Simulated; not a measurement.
# Phonon frequencies of zinc-blende silicon carbide (3C-SiC) at X and L

Method: r²SCAN (PAW). References are measured values at room or unstated temperature, uncorrected unless marked, so that the deviations hold thermal and zero-point effects besides the level's error.

Values in cm⁻¹.

| solid | reference | r²SCAN | deviation (%) |
|---|---|---|---|
| 3C-SiC (L TA) | 266 | 272 | +2.3 |
| 3C-SiC (L LO) | 838 | 844 | +0.7 |
| 3C-SiC (L LA) | 610 | 622 | +2.0 |
| 3C-SiC (X TA) | 373 | 378 | +1.3 |
| 3C-SiC (L TO) | 766 | 770 | +0.5 |
| 3C-SiC (X TO) | 761 | 764 | +0.4 |
| 3C-SiC (X LA) | 640 | 644 | +0.6 |
| 3C-SiC (X LO) | 829 | 834 | +0.6 |

Over these 8 values, all modes of one solid, the mean deviation is +1.1 %, the mean absolute deviation 1.1 % (median 0.7 %), and the worst case 3C-SiC (L TA) at +2.3 %; the value is too high in 8 of 8 cases.

Differences are worked out from the printed values.

Each level is taken at its own relaxed cell. The program's density-functional and Hartree–Fock values are scalar-relativistic unless marked +SOC, with PAW data made under PBE.

Not in this set, of the carbides with a reference value in our tables and a result at some level: 7 for no value at r²SCAN (not run, a failed fit, an unstable or unbound cell, or a value held back for tests). These can be a level's best or worst cases. Solids without a released value at any level aren't counted. Layered and molecular crystals are counted apart.

References as tabulated in Wang et al. (1996), arXiv:mtrl-th/9510002.
